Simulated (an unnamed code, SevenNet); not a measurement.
**How well does each level of theory give the enthalpy of formation of zinc-blende ZnTe?**

Reference value: -0.61 eV/atom (measured, 298 K, not corrected to a static lattice; as tabulated in Zhang et al. (2018), doi:10.1038/s41524-018-0065-z).

```tsv
level (code)	value (eV/atom)
SevenNet-0 (SevenNet)	-0.491
LDA (unnamed code)	-0.395
PBE (unnamed code)	(withheld)
r²SCAN (unnamed code)	-0.568
HSE06 (unnamed code)	-0.615
```

Problem. Complete the blanks.

Solution. 
- PBE (unnamed code), value (eV/atom): -0.468

Differences against the reference: SevenNet-0 +0.119 eV/atom, LDA +0.215 eV/atom, PBE +0.142 eV/atom, r²SCAN +0.042 eV/atom, HSE06 -0.005 eV/atom.

Nearest, and too close to rank with a margin of 0.030 eV/atom (twice that across the reference) picked here for doubts on the reference and the settings, and for temperature and zero-point motion: HSE06 (-0.005 eV/atom), r²SCAN (+0.042 eV/atom). LDA (+0.215 eV/atom) misses by most. Within 0.05 eV/atom: r²SCAN, HSE06. The lowest first-principles rung that does so: DFT without exact exchange (r²SCAN).

The reference has no zero-point or thermal correction, while the calculations are for a static lattice, so the differences are not the levels' errors alone.  Density-functional levels without +SOC have no spin–orbit coupling, which shifts binding energies of heavy elements. r²SCAN and HSE06: tellurium, which serves as a reference, relaxed to a cell well above its measured volume (36.4 Å3/atom at both levels). Each level is taken at its own relaxed cell. Cutoffs and k meshes differ between the levels. The unnamed code's density-functional and Hartree–Fock values are scalar-relativistic unless marked +SOC, with PAW data made under PBE.

Machine-learned potentials (SevenNet-0) are trained on DFT data, which may include these solids.

Differences are worked out from the printed values.
